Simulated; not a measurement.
# AlH₄ (doublet): PBE, BLYP, r2SCAN, PBE0 over a scan of the distance Al1–H4 along a hydrogen transfer, cc-pVDZ, part 3 of 4

Gaussian basis; cc-pVDZ, all electrons in the functionals. The steps go on from the part before.

## (25) r2SCAN, 1.967 Å

Input file in.yaml:

```yaml
crystal:
  periodic: [false, false, false]
  atoms:
    - {symbol: Al, position_ang: [-0.109791, 0.000000, 0.000000]}
    - {symbol: H, position_ang: [-0.902715, 1.373384, 0.000000]}
    - {symbol: H, position_ang: [-0.902714, -1.373384, 0.000000]}
    - {symbol: H, position_ang: [1.857209, 0.000000, 0.000000]}
    - {symbol: H, position_ang: [2.887209, 0.000000, 0.000000]}
basis:
  gaussian: {orbitals: cc-pVDZ}
magnetization: {spin_polarized: true, initial_magnetization: 1}
hamiltonian: {xc: {name: r2SCAN}}
```

Started as:

```sh
$ dft run in.yaml --threads 1 --pin off --events-out ev --progress --plain --max-ram 2816MiB --backend cpu
```

The log of the run (excerpt; [...] marks lines left out):

```text
Functional definition: r2SCAN
  name "r2SCAN"
  cite "Furness, Kaplan, Ning, Perdew & Sun, J. Phys. Chem. Lett. 11, 8208 (2020) doi:10.1021/acs.jpclett.0c02405"
  cite "Furness, Kaplan, Ning, Perdew & Sun, J. Phys. Chem. Lett. 11, 9248 (2020) doi:10.1021/acs.jpclett.0c03077"
  parent r2scan
[...]
485 factors; their error is unknown
[...]
mean field -6657.73933637 eV, -244.6674078339 hartree, gradient 8.4e-5 eV, S^2 0.762063; 3 other end points of the search recorded, 0 dependent functions left out
reference -6657.73935180 eV, -244.6674084010 hartree; 9, 8 occupied and 29, 30 virtual orbitals, 485 factors
Total energy: -6657.73935180 eV, -244.6674084010 hartree
```

Wall time 2.1 s (1 thread of AMD EPYC 7R13, shared host).

From the report: ⟨S²⟩ of the determinant 0.762 (pure doublet: 0.75).

From 1.586 Å: -0.299 eV.

## (26) r2SCAN, 2.062 Å

Input file in.yaml:

```yaml
crystal:
  periodic: [false, false, false]
  atoms:
    - {symbol: Al, position_ang: [-0.112878, 0.000000, 0.000000]}
    - {symbol: H, position_ang: [-0.905802, 1.373384, 0.000000]}
    - {symbol: H, position_ang: [-0.905802, -1.373384, 0.000000]}
    - {symbol: H, position_ang: [1.949122, 0.000000, 0.000000]}
    - {symbol: H, position_ang: [2.884122, 0.000000, 0.000000]}
basis:
  gaussian: {orbitals: cc-pVDZ}
magnetization: {spin_polarized: true, initial_magnetization: 1}
hamiltonian: {xc: {name: r2SCAN}}
```

The command is unchanged.

The log of the run (excerpt; [...] marks lines left out):

```text
Functional definition: r2SCAN
  name "r2SCAN"
  cite "Furness, Kaplan, Ning, Perdew & Sun, J. Phys. Chem. Lett. 11, 8208 (2020) doi:10.1021/acs.jpclett.0c02405"
  cite "Furness, Kaplan, Ning, Perdew & Sun, J. Phys. Chem. Lett. 11, 9248 (2020) doi:10.1021/acs.jpclett.0c03077"
  parent r2scan
[...]
485 factors; their error is unknown
[...]
mean field -6657.91616976 eV, -244.6739063410 hartree, gradient 5.6e-5 eV, S^2 0.758753; 1 other end points of the search recorded, 0 dependent functions left out
reference -6657.91618522 eV, -244.6739069092 hartree; 9, 8 occupied and 29, 30 virtual orbitals, 485 factors
Total energy: -6657.91618522 eV, -244.6739069092 hartree
```

Wall time 1.2 s (1 thread of AMD EPYC 7R13, shared host).

From the report: ⟨S²⟩ of the determinant 0.759 (pure doublet: 0.75).

From 1.586 Å: -0.476 eV.

## (27) r2SCAN, 2.157 Å

Input file in.yaml:

```yaml
crystal:
  periodic: [false, false, false]
  atoms:
    - {symbol: Al, position_ang: [-0.115966, 0.000000, 0.000000]}
    - {symbol: H, position_ang: [-0.908890, 1.373384, 0.000000]}
    - {symbol: H, position_ang: [-0.908889, -1.373384, 0.000000]}
    - {symbol: H, position_ang: [2.041034, 0.000000, 0.000000]}
    - {symbol: H, position_ang: [2.881034, 0.000000, 0.000000]}
basis:
  gaussian: {orbitals: cc-pVDZ}
magnetization: {spin_polarized: true, initial_magnetization: 1}
hamiltonian: {xc: {name: r2SCAN}}
```

The command is unchanged.

The log of the run (excerpt; [...] marks lines left out):

```text
Functional definition: r2SCAN
  name "r2SCAN"
  cite "Furness, Kaplan, Ning, Perdew & Sun, J. Phys. Chem. Lett. 11, 8208 (2020) doi:10.1021/acs.jpclett.0c02405"
  cite "Furness, Kaplan, Ning, Perdew & Sun, J. Phys. Chem. Lett. 11, 9248 (2020) doi:10.1021/acs.jpclett.0c03077"
  parent r2scan
[...]
485 factors; their error is unknown
[...]
mean field -6658.07393395 eV, -244.6797040679 hartree, gradient 7.5e-5 eV, S^2 0.755793; 1 other end points of the search recorded, 0 dependent functions left out
reference -6658.07394935 eV, -244.6797046339 hartree; 9, 8 occupied and 29, 30 virtual orbitals, 485 factors
Total energy: -6658.07394935 eV, -244.6797046339 hartree
```

It took 1.3 s on 1 thread of AMD EPYC 7R13, shared host.

From the report: ⟨S²⟩ of the determinant 0.756 (pure doublet: 0.75).

From 1.586 Å: -0.634 eV.

## (28) r2SCAN, 2.252 Å

Input file in.yaml:

```yaml
crystal:
  periodic: [false, false, false]
  atoms:
    - {symbol: Al, position_ang: [-0.119053, 0.000000, 0.000000]}
    - {symbol: H, position_ang: [-0.911977, 1.373384, 0.000000]}
    - {symbol: H, position_ang: [-0.911977, -1.373384, 0.000000]}
    - {symbol: H, position_ang: [2.132947, 0.000000, 0.000000]}
    - {symbol: H, position_ang: [2.877947, 0.000000, 0.000000]}
basis:
  gaussian: {orbitals: cc-pVDZ}
magnetization: {spin_polarized: true, initial_magnetization: 1}
hamiltonian: {xc: {name: r2SCAN}}
output: {forces: true}
```

The command is unchanged.

The log of the run:

```text
Functional definition: r2SCAN
  name "r2SCAN"
  cite "Furness, Kaplan, Ning, Perdew & Sun, J. Phys. Chem. Lett. 11, 8208 (2020) doi:10.1021/acs.jpclett.0c02405"
  cite "Furness, Kaplan, Ning, Perdew & Sun, J. Phys. Chem. Lett. 11, 9248 (2020) doi:10.1021/acs.jpclett.0c03077"
  parent r2scan
  parameter k0 = 0.174
  parameter k1 = 0.065
  parameter a1 = 4.9479
  exchange = r2scan_x(k0 = k0, k1 = k1, a1 = a1)
  correlation = r2scan_c
485 factors; their error is unknown
mean field evaluation 1: about -6657.3935 eV, gradient 9.0e0 eV
mean field evaluation 2: about -6657.9666 eV, gradient 4.0e0 eV
mean field evaluation 4: about -6658.1208 eV, gradient 1.2e-1 eV
mean field evaluation 8: about -6658.0993 eV, gradient 1.2e-2 eV
mean field evaluation 16: about -6656.7409 eV, gradient 3.3e0 eV
mean field -6658.09929251 eV, -244.6806359780 hartree, gradient 2.6e-5 eV, S^2 0.754006; 0 other end points of the search recorded, 0 dependent functions left out
the calculation of the forces begins
reference -6658.09930788 eV, -244.6806365428 hartree; 9, 8 occupied and 29, 30 virtual orbitals, 485 factors
Total energy: -6658.09930788 eV, -244.6806365428 hartree
Atom 0 at    -0.119053     0.000000     0.000000 Å, force    -0.147338    -0.000000     0.000000 eV/Å
Atom 1 at    -0.911977     1.373384     0.000000 Å, force    -0.242244     0.245600    -0.000000 eV/Å
Atom 2 at    -0.911977    -1.373384     0.000000 Å, force    -0.242244    -0.245600    -0.000000 eV/Å
Atom 3 at     2.132947     0.000000     0.000000 Å, force    -0.990824     0.000000    -0.000000 eV/Å
Atom 4 at     2.877947     0.000000     0.000000 Å, force     1.622649     0.000000     0.000000 eV/Å
Dipole moment:     0.104751    -0.000000    -0.000000 e Å
```

Wall time 1.3 s (1 thread of AMD EPYC 7R13, shared host).

From the report: ⟨S²⟩ of the determinant 0.754 (pure doublet: 0.75).

From 1.586 Å: -0.659 eV.

## (29) PBE0, 1.475 Å

Input file in.yaml:

```yaml
crystal:
  periodic: [false, false, false]
  atoms:
    - {symbol: Al, position_ang: [-0.093801, 0.000000, 0.000000]}
    - {symbol: H, position_ang: [-0.886724, 1.373384, 0.000000]}
    - {symbol: H, position_ang: [-0.886724, -1.373384, 0.000000]}
    - {symbol: H, position_ang: [1.381199, 0.000000, 0.000000]}
    - {symbol: H, position_ang: [2.903199, 0.000000, 0.000000]}
basis:
  gaussian: {orbitals: cc-pVDZ}
magnetization: {spin_polarized: true, initial_magnetization: 1}
hamiltonian: {xc: {name: PBE0}}
output: {orbitals: {seedname: orbitals}}
```

The command is unchanged.

The log of the run (excerpt; [...] marks lines left out):

```text
Functional definition: PBE0
  name "PBE0"
  cite "Adamo & Barone, J. Chem. Phys. 110, 6158 (1999) doi:10.1063/1.478522"
  cite "Perdew, Burke & Ernzerhof, Phys. Rev. Lett. 77, 3865 (1996) doi:10.1103/PhysRevLett.77.3865"
  parent pbe
[...]
353 factors; integrals over basis functions are off by at most 1.1e-3 eV
[...]
mean field -6654.79407755 eV, -244.5591715684 hartree, gradient 1.5e-5 eV, S^2 0.752517; 0 other end points of the search recorded, 0 dependent functions left out
reference -6654.79411022 eV, -244.5591727691 hartree; 9, 8 occupied and 29, 30 virtual orbitals, 353 factors
Total energy: -6654.79411022 eV, -244.5591727691 hartree
```

It took 0.8 s on 1 thread of AMD EPYC 7R13, shared host.

From the report: ⟨S²⟩ of the determinant 0.753 (pure doublet: 0.75).

## (30) PBE0, 1.586 Å

Input file in.yaml:

```yaml
crystal:
  periodic: [false, false, false]
  atoms:
    - {symbol: Al, position_ang: [-0.097403, 0.000000, 0.000000]}
    - {symbol: H, position_ang: [-0.890327, 1.373384, 0.000000]}
    - {symbol: H, position_ang: [-0.890327, -1.373384, 0.000000]}
    - {symbol: H, position_ang: [1.488444, 0.000000, 0.000000]}
    - {symbol: H, position_ang: [2.899597, 0.000000, 0.000000]}
basis:
  gaussian: {orbitals: cc-pVDZ}
magnetization: {spin_polarized: true, initial_magnetization: 1}
hamiltonian: {xc: {name: PBE0}}
output: {orbitals: {seedname: orbitals}}
```

Launched as before.

The log of the run (excerpt; [...] marks lines left out):

```text
Functional definition: PBE0
  name "PBE0"
  cite "Adamo & Barone, J. Chem. Phys. 110, 6158 (1999) doi:10.1063/1.478522"
  cite "Perdew, Burke & Ernzerhof, Phys. Rev. Lett. 77, 3865 (1996) doi:10.1103/PhysRevLett.77.3865"
  parent pbe
[...]
354 factors; integrals over basis functions are off by at most 2.3e-3 eV
[...]
mean field -6654.95494429 eV, -244.5650833121 hartree, gradient 1.7e-5 eV, S^2 0.754518; 0 other end points of the search recorded, 0 dependent functions left out
reference -6654.95497689 eV, -244.5650845104 hartree; 9, 8 occupied and 29, 30 virtual orbitals, 354 factors
Total energy: -6654.95497689 eV, -244.5650845104 hartree
```

It took 0.82 s on 1 thread of AMD EPYC 7R13, shared host.

From the report: ⟨S²⟩ of the determinant 0.755 (pure doublet: 0.75).

## (31) PBE0, 1.681 Å

Input file in.yaml:

```yaml
crystal:
  periodic: [false, false, false]
  atoms:
    - {symbol: Al, position_ang: [-0.100496, 0.000000, 0.000000]}
    - {symbol: H, position_ang: [-0.893420, 1.373384, 0.000000]}
    - {symbol: H, position_ang: [-0.893419, -1.373384, 0.000000]}
    - {symbol: H, position_ang: [1.580504, 0.000000, 0.000000]}
    - {symbol: H, position_ang: [2.896504, 0.000000, 0.000000]}
basis:
  gaussian: {orbitals: cc-pVDZ}
magnetization: {spin_polarized: true, initial_magnetization: 1}
hamiltonian: {xc: {name: PBE0}}
output: {orbitals: {seedname: orbitals}}
```

Launched as before.

The log of the run (excerpt; [...] marks lines left out):

```text
Functional definition: PBE0
  name "PBE0"
  cite "Adamo & Barone, J. Chem. Phys. 110, 6158 (1999) doi:10.1063/1.478522"
  cite "Perdew, Burke & Ernzerhof, Phys. Rev. Lett. 77, 3865 (1996) doi:10.1103/PhysRevLett.77.3865"
  parent pbe
[...]
354 factors; integrals over basis functions are off by at most 1.5e-3 eV
[...]
mean field -6655.00774590 eV, -244.5670237356 hartree, gradient 2.2e-5 eV, S^2 0.757239; 0 other end points of the search recorded, 0 dependent functions left out
reference -6655.00777846 eV, -244.5670249321 hartree; 9, 8 occupied and 29, 30 virtual orbitals, 354 factors
Total energy: -6655.00777846 eV, -244.5670249321 hartree
```

Wall time 0.82 s (1 thread of AMD EPYC 7R13, shared host).

From the report: ⟨S²⟩ of the determinant 0.757 (pure doublet: 0.75).

From 1.586 Å: -0.053 eV.

Orbitals, density, ELF and potential are computed afterwards from the orbital file.

Frontier orbitals at PBE0/cc-pVDZ (alpha spin), with the share of their density that lies nearest to each atom:

| orbital | energy (eV) | lies on |
| --- | --- | --- |
| HOMO-1 | -8.77 | H2, H3 about 44 % each; Al1 10 % |
| HOMO | -6.03 | H5 50 %; H4 26 %; Al1 11 % |
| LUMO | -2.02 | Al1 50 %; H2, H3, H4 about 16 % each |

ELF in a plane through or near 5 of the atoms.

Ten even steps from ' ' (0.00) to '@' (1.00):
```
                                                        
                                                        
                              ..::----..                
                            ..##@@@@@@%%**..            
                            --@@@@@@@@@@@@==            
                          ..++@@@@@@@@@@@@%%--          
        ::****--..    ....::++@@@@@@@@@@@@@@++          
      ==%%@@@@%%++::==##**==--**@@@@@@@@@@##--          
    ..%%@@@@@@@@%%**%%@@@@==..--::++%%%%**::            
    ::@@@@@@@@@@@@##@@@@@@::==####  ::--..              
    ::@@@@@@@@@@@@##@@@@@@::==**##  ::--..              
    ..%%@@@@@@@@%%**%%@@@@==..::..++@@%%##::            
      ==%%@@@@%%++::==##**====##@@@@@@@@@@%%--          
        ::++**--..    ....::++@@@@@@@@@@@@@@++          
                          ..++@@@@@@@@@@@@%%--          
                            --@@@@@@@@@@@@==            
                            ..**%%@@@@%%**..            
                              ..::----..                
                                                        
                                                        
```
The map spans 10.0 Å across and 7.9 Å up, centred on the molecule. Atoms in the plane (x, y in Å): Al1 (0.6, 0.0), H2 (1.4, -1.4), H3 (1.4, 1.4), H4 (-1.1, 0.0), H5 (-2.4, 0.0).

On the surface of density 0.002 e/bohr³ the electrostatic potential runs from -0.44 to 3.70 V.

The spin density lies nearest to H5 68 %; H4 16 %; Al1 9 %.

## (32) PBE0, 1.776 Å

Input file in.yaml:

```yaml
crystal:
  periodic: [false, false, false]
  atoms:
    - {symbol: Al, position_ang: [-0.103583, 0.000000, 0.000000]}
    - {symbol: H, position_ang: [-0.896507, 1.373384, 0.000000]}
    - {symbol: H, position_ang: [-0.896507, -1.373384, 0.000000]}
    - {symbol: H, position_ang: [1.672417, 0.000000, 0.000000]}
    - {symbol: H, position_ang: [2.893417, 0.000000, 0.000000]}
basis:
  gaussian: {orbitals: cc-pVDZ}
magnetization: {spin_polarized: true, initial_magnetization: 1}
hamiltonian: {xc: {name: PBE0}}
output: {forces: true, orbitals: {seedname: orbitals}}
```

Launched as before.

The log of the run:

```text
Functional definition: PBE0
  name "PBE0"
  cite "Adamo & Barone, J. Chem. Phys. 110, 6158 (1999) doi:10.1063/1.478522"
  cite "Perdew, Burke & Ernzerhof, Phys. Rev. Lett. 77, 3865 (1996) doi:10.1103/PhysRevLett.77.3865"
  parent pbe
  parameter a = 0.25
  parameter kappa = 0.804
  parameter beta = 0.06672455060314922
  exchange = (1 - a)*pbe_x(kappa = kappa, mu = beta*pi^2/3) + a*exact_x
  correlation = pbe_c(beta = beta)
354 factors; integrals over basis functions are off by at most 1.0e-3 eV
mean field evaluation 1: about -6654.5641 eV, gradient 6.6e0 eV
mean field evaluation 2: about -6654.9588 eV, gradient 2.2e0 eV
mean field evaluation 4: about -6655.0087 eV, gradient 5.8e-1 eV
mean field evaluation 8: about -6655.0470 eV, gradient 3.6e-2 eV
mean field evaluation 16: about -6655.0470 eV, gradient 2.8e-5 eV
mean field -6655.04703624 eV, -244.5684676290 hartree, gradient 2.8e-5 eV, S^2 0.760270; 0 other end points of the search recorded, 0 dependent functions left out
the calculation of the forces begins
reference -6655.04706872 eV, -244.5684688224 hartree; 9, 8 occupied and 29, 30 virtual orbitals, 354 factors
Total energy: -6655.04706872 eV, -244.5684688224 hartree
Atom 0 at    -0.103583     0.000000     0.000000 Å, force     0.380752     0.000000     0.000000 eV/Å
Atom 1 at    -0.896507     1.373384     0.000000 Å, force    -0.073887     0.171796    -0.000000 eV/Å
Atom 2 at    -0.896507    -1.373384     0.000000 Å, force    -0.073887    -0.171796    -0.000000 eV/Å
Atom 3 at     1.672417     0.000000     0.000000 Å, force     0.534999     0.000000    -0.000000 eV/Å
Atom 4 at     2.893417     0.000000     0.000000 Å, force    -0.767978    -0.000000     0.000000 eV/Å
Dipole moment:    -0.154962    -0.000000     0.000000 e Å
```

Run time: 0.89 s. Hardware: 1 thread of AMD EPYC 7R13, shared host.

From the report: ⟨S²⟩ of the determinant 0.760 (pure doublet: 0.75).

From 1.586 Å: -0.092 eV.

[end of part 3 of 4]
